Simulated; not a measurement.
**ZrRu, first-principles data**

ZrRu:
Space group Pm-3m (No. 221); a = 3.270 Å, b = 3.270 Å, c = 3.270 Å, α = 90.00°, β = 90.00°, γ = 90.00°

```
atom  site  symmetry       x       y       z
----  ----  --------  ------  ------  ------
Ru      1a      m-3m  0.0000  0.0000  0.0000
Zr      1b      m-3m  0.5000  0.5000  0.5000
```

Space group Pm-3m (No. 221), CsCl type; conventional cell a = b = c = 3.270 Å, α = β = γ = 90.00°.

Method: the unnamed program at the PBE level (PAW). The cell and atoms are relaxed at this level. Other levels are named where they apply.

### Cell and energy

- Volume per atom = 17.48 Å³
- Density = 9.13 g/cm³
- Formation energy from the elements (no fitted shifts) = -0.65 eV/atom

### Electronic structure

- Electronic character = metallic (no gap)
- Density of states at the Fermi level = 0.24 states/eV per atom (mean over ±0.08 eV)

### Mechanics

- Bulk modulus (Birch–Murnaghan fit): 184 GPa
- Pressure derivative B′: 4.2

Measured values beside these (the calculation is for a static lattice, so differences also hold thermal and zero-point effects unless the basis says static lattice):

| quantity | measured | PBE | basis and source |
|---|---|---|---|
| ΔH_f (eV/atom) | -0.71 | -0.65 | room temperature; 298 K; as given in Amanda Wang, Ryan Kingsbury, Matthew McDermott et al., Scientific Reports (2021), doi:10.1038/s41598-021-94550-5 |

The workflow started from an entry of the Crystallography Open Database (COD). Whether it is the stable phase at ambient conditions was not checked. Symmetry was held in the PBE relaxation; whether a distortion lowers the energy is not shown. The run is not spin-polarised. The references are the lowest solids computed at this level, not always the standard phases. Scalar-relativistic: spin–orbit coupling is off unless named, which matters more the heavier the elements.

Potentials: the later of the program's two PAW sets.
